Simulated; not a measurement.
AlNi (CsCl type, Pm-3m) is relaxed with the unnamed program at the PBE level (PAW). What lattice parameters of the conventional cell result?

a = 2.893 Å.

Measured, for comparison: a (Å) 2.882 [static lattice; 0 K; as given in H. Levämäki, M. P. J. Punkkinen, K. Kokko et al., Physical Review B (2014), arXiv:1402.3671] against 2.893. The calculation is for a static lattice.

The cell was relaxed with PBE under the symmetry of its start; phonons on a q-mesh show no instability. No spin polarisation was allowed.

Potentials: the later of the program's two PAW sets.
